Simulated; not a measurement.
Chalcopyrite AgInSe₂: band gap by level of theory

The reference, 1.24 eV (measured, temperature not stated, no zero-point or thermal correction, direct or pseudo-direct at Γ; as tabulated in Ghosh et al. (2024), arXiv:2401.16805), is not set against levels without spin–orbit coupling, which matters for this solid.

```tsv
level (code)	value (eV)	cell (Å³/atom)
LDA	0.00	26.34
PBEsol	0.00	27.28
r²SCAN	0.39	28.08
HSE06	0.95	28.27
```

Computed values are for a static lattice. Levels without +SOC have no spin–orbit coupling; where heavier elements are present it shifts gaps, mostly down, and can invert bands. A gap of zero means that the bands touch or overlap; how far they overlap is not shown.  HSE06: the relaxation could not lower the start's symmetry, so the cell can be a saddle point above a distorted one. Each level is taken at its own relaxed cell. Cutoffs and k meshes differ between the levels. The program's density-functional and Hartree–Fock values are scalar-relativistic unless marked +SOC, with PAW data made under PBE.

The program is an electronic-structure code.
